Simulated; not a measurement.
**AlSiH (triplet): one geometry, many settings at distance Al2–H3 = 4.390 Å**

Aim: run AlSiH (triplet) at one geometry under a spread of methods and options, and see what each costs and gives.

Program: an electronic-structure code, Gaussian basis. Level of theory: the settings change from run to run. These are calculated values, not measurements.

22 further runs of the same task are left out: 3 for a mislabelled method, 1 for a known fault of the program, 13 that didn't finish, 5 set aside as unsound or not needed.

## 1. What is computed

The geometry derives from a PBE0/def2-TZVP stationary point (not a proven minimum). One bond is set to the value named and the two fragments are kept rigid.

3 atoms, charge 0, spin multiplicity 3.

Atoms are counted from 1 here; the program's logs count them from 0.

Bond lengths: Si1–Al2 2.333 Å.

## 2. MRCISD+Q(2,7)/cc-pVDZ

in.yaml reads:

```yaml
crystal:
  periodic: [false, false, false]
  atoms:
    - {symbol: Si, position_ang: [0.000000, 0.000000, -3.018978]}
    - {symbol: Al, position_ang: [0.000000, 0.000000, -0.685511]}
    - {symbol: H, position_ang: [0.000000, 0.000000, 3.704489]}
basis:
  gaussian: {orbitals: cc-pVDZ}
magnetization: {spin_polarized: false, initial_magnetization: 2}
correlation: {method: fic_mrcisd_q, electrons: outside_noble_gas, active_space: {window: {electrons: 2, orbitals: 7}}}
scf: {lower_state_search: off}
```

On the command line:

```sh
$ dft run in.yaml --threads 1 --pin off --events-out ev --progress --plain --max-ram 2393MiB
```

The program printed:

```text
Functional definition: HF
  name "HF"
  cite "Fock, Z. Phys. 61, 126 (1930) doi:10.1007/BF01340294"
  parent pbe
  exchange = exact_x
  correlation = 0
these checks for a lower state are left out or cut short: stability, starts, cluster_reference, orbital_swaps, neighbouring_geometries, increment
410 factors; integrals over basis functions are off by at most 7.3e-4 eV
mean field evaluation 1: about -14450.4370 eV, gradient 1.2e1 eV
mean field evaluation 2: about -14450.4453 eV, gradient 1.2e1 eV
mean field evaluation 4: about -14453.7644 eV, gradient 8.7e0 eV
mean field evaluation 8: about -14454.8313 eV, gradient 2.7e0 eV
mean field evaluation 16: about -14454.9096 eV, gradient 2.5e-6 eV
mean field -14454.90961058 eV, -531.2081302991 hartree, gradient 6.4e-6 eV, S^2 2.000000; 0 other end points of the search recorded, 0 dependent functions left out
reference -14454.90961058 eV, -531.2081302991 hartree; 15, 13 occupied and 26, 28 virtual orbitals, 410 factors
state -14455.18426924 eV, -531.2182238186 hartree
contracted CI cycle   1: correlation 0.00000000 eV, 0.0000000000 hartree, residual 1.08e1 eV
contracted CI cycle   2: correlation -3.41894245 eV, -0.1256438177 hartree, residual 2.65e0 eV
contracted CI cycle   3: correlation -3.65551575 eV, -0.1343377258 hartree, residual 1.17e0 eV
contracted CI cycle   4: correlation -3.69788430 eV, -0.1358947413 hartree, residual 5.98e-1 eV
contracted CI cycle   5: correlation -3.70824563 eV, -0.1362755134 hartree, residual 3.38e-1 eV
contracted CI cycle   6: correlation -3.71170088 eV, -0.1364024914 hartree, residual 2.01e-1 eV
contracted CI cycle   7: correlation -3.71305971 eV, -0.1364524274 hartree, residual 1.40e-1 eV
contracted CI cycle   8: correlation -3.71371859 eV, -0.1364766409 hartree, residual 1.03e-1 eV
contracted CI cycle   9: correlation -3.71410500 eV, -0.1364908413 hartree, residual 7.20e-2 eV
contracted CI cycle  10: correlation -3.71427378 eV, -0.1364970439 hartree, residual 4.22e-2 eV
contracted CI cycle  11: correlation -3.71432241 eV, -0.1364988310 hartree, residual 2.11e-2 eV
contracted CI cycle  12: correlation -3.71433379 eV, -0.1364992492 hartree, residual 1.03e-2 eV
contracted CI cycle  13: correlation -3.71433634 eV, -0.1364993429 hartree, residual 5.24e-3 eV
contracted CI cycle  14: correlation -3.71433706 eV, -0.1364993694 hartree, residual 2.76e-3 eV
contracted CI cycle  15: correlation -3.71433731 eV, -0.1364993786 hartree, residual 1.70e-3 eV
contracted CI cycle  16: correlation -3.71433740 eV, -0.1364993819 hartree, residual 1.05e-3 eV
contracted CI cycle  17: correlation -3.71433744 eV, -0.1364993831 hartree, residual 6.74e-4 eV
state -14455.18426924 eV, -531.2182238186 hartree; corrected -14459.46274088 eV, -531.3754547515 hartree
WARN: 5 active orbitals are nearly empty or full. The corrections depend on them more than the energy does, and are more stable in an active space without them
Total energy: -14459.46274088 eV, -531.3754547515 hartree
Checks for a lower state left out: stability, starts, cluster_reference, orbital_swaps, neighbouring_geometries, increment
```

Run time: 12 s. Hardware: 1 thread of Arm Neoverse V1, shared host.

From the report: 49 determinants; active occupations 1.00, 1.00, 0.00, 0.00, 0.00, 0.00, 0.00. 

## 3. MP2 on UHF/6-31G

in.yaml reads:

```yaml
crystal:
  periodic: [false, false, false]
  atoms:
    - {symbol: Si, position_ang: [0.000000, 0.000000, -3.018978]}
    - {symbol: Al, position_ang: [0.000000, 0.000000, -0.685511]}
    - {symbol: H, position_ang: [0.000000, 0.000000, 3.704489]}
basis:
  gaussian: {orbitals: 6-31G}
magnetization: {spin_polarized: true, initial_magnetization: 2}
correlation: {method: mp2, electrons: outside_noble_gas}
scf: {lower_state_search: off}
```

Same command.

The program printed:

```text
Functional definition: HF
  name "HF"
  cite "Fock, Z. Phys. 61, 126 (1930) doi:10.1007/BF01340294"
  parent pbe
  exchange = exact_x
  correlation = 0
these checks for a lower state are left out or cut short: stability, starts, cluster_reference, orbital_swaps, neighbouring_geometries, increment
311 factors; integrals over basis functions are off by at most 1.0e-4 eV
mean field evaluation 1: about -14448.6954 eV, gradient 9.0e0 eV
mean field evaluation 2: about -14448.6975 eV, gradient 9.0e0 eV
mean field evaluation 4: about -14450.8159 eV, gradient 5.3e0 eV
mean field evaluation 8: about -14451.5595 eV, gradient 3.4e-1 eV
mean field evaluation 16: about -14455.3789 eV, gradient 3.9e-2 eV
mean field -14455.37894677 eV, -531.2253780859 hartree, gradient 2.8e-6 eV, S^2 3.014992; 0 other end points of the search recorded, 0 dependent functions left out
10 core orbitals not correlated: weight in the atoms' cores, before any rotation towards them, 1.000 or more for the frozen orbitals, at most 0.000 for the correlated occupied ones
reference -14455.37894677 eV, -531.2253780859 hartree; 5, 3 occupied and 13, 15 virtual orbitals, 311 factors
second order -1.29524002 eV of doubles, -0.00000000 eV of singles
Total energy: -14456.67418678 eV, -531.2729772786 hartree
Checks for a lower state left out: stability, starts, cluster_reference, orbital_swaps, neighbouring_geometries, increment
```

It took 0.21 s on 1 thread of Arm Neoverse V1, shared host.

From the report: ⟨S²⟩ of the determinant 3.015 (pure triplet: 2.00). The determinant is far from a pure spin state, so its energy mixes those of several spin states (harmless only where they are near-degenerate, as at dissociation).

## 4. CASSCF(2,7)/6-31G

in.yaml reads:

```yaml
crystal:
  periodic: [false, false, false]
  atoms:
    - {symbol: Si, position_ang: [0.000000, 0.000000, -3.018978]}
    - {symbol: Al, position_ang: [0.000000, 0.000000, -0.685511]}
    - {symbol: H, position_ang: [0.000000, 0.000000, 3.704489]}
basis:
  gaussian: {orbitals: 6-31G, fitting: {mean_field: def2-universal-jkfit}}
magnetization: {spin_polarized: false, initial_magnetization: 2}
correlation: {active_space: {window: {electrons: 2, orbitals: 7}, states: [{multiplicity: 3, weights: [1, 1, 1, 0.5]}], root: 0}}
scf: {lower_state_search: off}
output: {forces: true}
```

The command is unchanged.

The program printed:

```text
Functional definition: HF
  name "HF"
  cite "Fock, Z. Phys. 61, 126 (1930) doi:10.1007/BF01340294"
  parent pbe
  exchange = exact_x
  correlation = 0
these checks for a lower state are left out or cut short: stability, starts, cluster_reference, orbital_swaps, neighbouring_geometries, increment
274 factors; integrals over basis functions are off by at most 2.0e-1 eV
mean field evaluation 1: about -14448.4856 eV, gradient 1.2e1 eV
mean field evaluation 2: about -14440.2096 eV, gradient 2.2e1 eV
mean field evaluation 4: about -14453.0752 eV, gradient 6.5e0 eV
mean field evaluation 8: about -14453.4787 eV, gradient 1.2e0 eV
mean field -14453.49387025 eV, -531.1561028017 hartree, gradient 6.8e-7 eV, S^2 2.000000; 0 other end points of the search recorded, 0 dependent functions left out
reference -14453.49387025 eV, -531.1561028017 hartree; 15, 13 occupied and 13, 15 virtual orbitals, 274 factors
state -14453.70019565 eV, -531.1636851201 hartree
state -14453.34958184 eV, -531.1508003004 hartree
state -14450.84574502 eV, -531.0587859945 hartree
state -14450.33844799 eV, -531.0401431724 hartree
the calculation of the forces begins
WARN: the results are in doubt because the forces break the atoms' symmetry
Total energy: -14453.70019565 eV, -531.1636851201 hartree
Atom 0 at     0.000000     0.000000    -3.018978 Å, force     0.001607    -0.000000    -1.556953 eV/Å
Atom 1 at     0.000000     0.000000    -0.685511 Å, force    -0.002462     0.000000     1.539955 eV/Å
Atom 2 at     0.000000     0.000000     3.704489 Å, force     0.000854    -0.000000     0.016998 eV/Å
Dipole moment:     0.219747    -0.000010     0.429371 e Å
In doubt: the forces break the atoms' symmetry
Checks for a lower state left out: stability, starts, cluster_reference, orbital_swaps, neighbouring_geometries, increment
```

Run time: 1.1 s. Hardware: 1 thread of Arm Neoverse V1, shared host.

From the report: 49 determinants; active occupations (of the averaged states) 1.00, 0.29, 0.29, 0.29, 0.14, 0.00, 0.00. The program marks this result as in doubt; its last lines say why.

## 5. MP2 on UHF/STO-3G

in.yaml reads:

```yaml
crystal:
  periodic: [false, false, false]
  atoms:
    - {symbol: Si, position_ang: [0.000000, 0.000000, -3.018978]}
    - {symbol: Al, position_ang: [0.000000, 0.000000, -0.685511]}
    - {symbol: H, position_ang: [0.000000, 0.000000, 3.704489]}
basis:
  gaussian: {orbitals: STO-3G}
magnetization: {spin_polarized: true, initial_magnetization: 2}
correlation: {method: mp2, electrons: all}
scf: {lower_state_search: light}
```

Launched as before.

The program printed:

```text
Functional definition: HF
  name "HF"
  cite "Fock, Z. Phys. 61, 126 (1930) doi:10.1007/BF01340294"
  parent pbe
  exchange = exact_x
  correlation = 0
193 factors; integrals over basis functions are off by at most 5.2e-5 eV
mean field evaluation 1: about -14275.9739 eV, gradient 5.0e0 eV
mean field evaluation 2: about -14275.9769 eV, gradient 5.0e0 eV
mean field evaluation 4: about -14276.2495 eV, gradient 3.5e0 eV
mean field evaluation 8: about -14283.1468 eV, gradient 5.0e0 eV
mean field evaluation 16: about -14282.6564 eV, gradient 7.8e0 eV
mean field evaluation 32: about -14282.7847 eV, gradient 1.3e-6 eV
mean field evaluation 64: about -14282.5347 eV, gradient 6.6e-6 eV
mean field evaluation 96: about -14282.5188 eV, gradient 5.9e-1 eV
mean field evaluation 128: about -14282.5146 eV, gradient 9.3e-1 eV
mean field evaluation 160: about -14283.3757 eV, gradient 1.9e0 eV
mean field -14283.64614855 eV, -524.9143141560 hartree, gradient 1.5e-6 eV, S^2 3.008948; 17 other end points of the search recorded, 0 dependent functions left out
reference -14283.64614855 eV, -524.9143141560 hartree; 15, 13 occupied and 4, 6 virtual orbitals, 193 factors
second order -1.10080380 eV of doubles, -0.00000000 eV of singles
Total energy: -14284.74695234 eV, -524.9547679494 hartree
```

It took 0.51 s on 1 thread of Arm Neoverse V1, shared host.

From the report: ⟨S²⟩ of the determinant 3.009 (pure triplet: 2.00). The determinant is far from a pure spin state, so its energy mixes those of several spin states (harmless only where they are near-degenerate, as at dissociation).

## 6. NEVPT4(SD)(6,6)/6-31G

in.yaml reads:

```yaml
crystal:
  periodic: [false, false, false]
  atoms:
    - {symbol: Si, position_ang: [0.000000, 0.000000, -3.018978]}
    - {symbol: Al, position_ang: [0.000000, 0.000000, -0.685511]}
    - {symbol: H, position_ang: [0.000000, 0.000000, 3.704489]}
basis:
  gaussian: {orbitals: 6-31G, fitting: {mean_field: def2-universal-jkfit}}
magnetization: {spin_polarized: false, initial_magnetization: 2}
hamiltonian: {pseudopotentials: {relativity: scalar}}
correlation: {method: fic_nevpt4_sd, electrons: valence, active_space: {window: {electrons: 6, orbitals: 6}}}
```

Same command.

The program printed:

```text
Functional definition: HF
  name "HF"
  cite "Fock, Z. Phys. 61, 126 (1930) doi:10.1007/BF01340294"
  parent pbe
  exchange = exact_x
  correlation = 0
274 factors; integrals over basis functions are off by at most 2.0e-1 eV
mean field evaluation 1: about -14474.1237 eV, gradient 1.2e1 eV
mean field evaluation 2: about -14465.8190 eV, gradient 2.2e1 eV
mean field evaluation 4: about -14478.7094 eV, gradient 6.5e0 eV
mean field evaluation 8: about -14479.1137 eV, gradient 1.2e0 eV
mean field evaluation 16: about -14479.3728 eV, gradient 1.1e0 eV
mean field evaluation 32: about -14474.1237 eV, gradient 1.2e1 eV
mean field evaluation 64: about -14479.4279 eV, gradient 1.1e0 eV
mean field evaluation 96: about -14479.3625 eV, gradient 5.9e-2 eV
mean field evaluation 128: about -14479.4586 eV, gradient 2.9e-2 eV
mean field evaluation 160: about -14477.3831 eV, gradient 3.8e0 eV
mean field evaluation 192: about -14479.3592 eV, gradient 5.1e-1 eV
mean field -14479.45912400 eV, -532.1103082770 hartree, gradient 1.2e-6 eV, S^2 2.000000; 18 other end points of the search recorded, 0 dependent functions left out
reference -14479.45862714 eV, -532.1102900177 hartree; 15, 13 occupied and 13, 15 virtual orbitals, 274 factors
state -14481.36405160 eV, -532.1803130754 hartree
state -14481.36405160 eV, -532.1803130754 hartree; corrected -14482.87853470 eV, -532.2359693026 hartree
Total energy: -14482.87853470 eV, -532.2359693026 hartree
Relativity: scalar
```

It took 2.8 s on 1 thread of Arm Neoverse V1, shared host.

From the report: 96 determinants; active occupations 1.93, 1.07, 1.00, 0.98, 0.95, 0.07.

## 7. CASSCF(4,3)/6-31G

in.yaml reads:

```yaml
crystal:
  periodic: [false, false, false]
  atoms:
    - {symbol: Si, position_ang: [0.000000, 0.000000, -3.018978]}
    - {symbol: Al, position_ang: [0.000000, 0.000000, -0.685511]}
    - {symbol: H, position_ang: [0.000000, 0.000000, 3.704489]}
basis:
  gaussian: {orbitals: 6-31G}
magnetization: {spin_polarized: false, initial_magnetization: 2}
correlation: {active_space: {window: {electrons: 4, orbitals: 3}}}
scf: {lower_state_search: light}
```

The command is unchanged.

The program printed:

```text
Functional definition: HF
  name "HF"
  cite "Fock, Z. Phys. 61, 126 (1930) doi:10.1007/BF01340294"
  parent pbe
  exchange = exact_x
  correlation = 0
311 factors; integrals over basis functions are off by at most 1.0e-4 eV
mean field evaluation 1: about -14448.4778 eV, gradient 1.2e1 eV
mean field evaluation 2: about -14448.4795 eV, gradient 1.2e1 eV
mean field evaluation 4: about -14452.4079 eV, gradient 8.0e0 eV
mean field evaluation 8: about -14453.3946 eV, gradient 3.2e0 eV
mean field evaluation 16: about -14453.4939 eV, gradient 2.5e-6 eV
mean field evaluation 32: about -14453.8216 eV, gradient 1.2e-3 eV
mean field evaluation 64: about -14453.4939 eV, gradient 1.9e-3 eV
mean field evaluation 96: about -14453.4939 eV, gradient 2.3e-5 eV
mean field evaluation 128: about -14453.7273 eV, gradient 1.7e-6 eV
mean field evaluation 160: about -14453.4939 eV, gradient 5.9e-2 eV
mean field evaluation 192: about -14453.8182 eV, gradient 2.6e-1 eV
mean field evaluation 224: about -14453.8209 eV, gradient 2.8e-6 eV
mean field evaluation 256: about -14453.8245 eV, gradient 2.3e-2 eV
mean field evaluation 288: about -14453.5327 eV, gradient 4.3e0 eV
mean field -14453.82155881 eV, -531.1681451341 hartree, gradient 2.9e-6 eV, S^2 2.000000; 18 other end points of the search recorded, 0 dependent functions left out
reference -14453.82155881 eV, -531.1681451341 hartree; 15, 13 occupied and 13, 15 virtual orbitals, 311 factors
state -14453.82155881 eV, -531.1681451341 hartree
Total energy: -14453.82155881 eV, -531.1681451341 hartree
```

It took 3.1 s on 1 thread of Arm Neoverse V1, shared host.

From the report: 9 determinants; active occupations 2.00, 1.00, 1.00. With so small a space the active step adds no correlation: the energy is the mean field's.

[end of part 1 of 2]
